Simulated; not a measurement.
We consider rock-salt SrS, described by revPBE (plane waves, PAW).

Settings: plane-wave cutoff 520 eV, 10×10×10 k mesh, Fermi–Dirac smearing 0.01 eV, scalar-relativistic PAW data made under PBE.

Energies at three volumes about the minimum:

```
V (Å³/atom)  E − E_lowest (meV/atom)
-----------  -----------------------
28.020                          1.64
28.592                          0.00
29.164                          1.55
```

Task: Fit a parabola by hand: where is the minimum, what lattice constant follows, and what is the bulk modulus?

Result: Slopes: (0.00 − 1.64)/(28.592 − 28.020) = -2.867 and (1.55 − 0.00)/(29.164 − 28.592) = 2.710 meV/Å³. Curvature E″ = 2 × (2.710 − (-2.867))/(29.164 − 28.020) = 9.750 meV/Å⁶. From the middle of the first interval, the slope vanishes at V0 = 28.3060 − (-2.867)/9.750 = 28.600 Å³/atom. B = V0 E″ = 28.600 × 9.750 meV/Å³ × 0.1602 GPa per meV/Å³ = 44.7 GPa. With 8 atoms in the cube, a = (8 × 28.600)^(1/3) = 6.116 Å. The full Birch–Murnaghan fit to all volumes gives V0 = 28.591 Å³/atom and B0 = 44.7 GPa.

Measured, for comparison: lattice constant a 6.024 Å (temperature not stated, not corrected to a static lattice; as tabulated in Roshan et al. (2021), arXiv:2110.13857).

The program is an electronic-structure code.
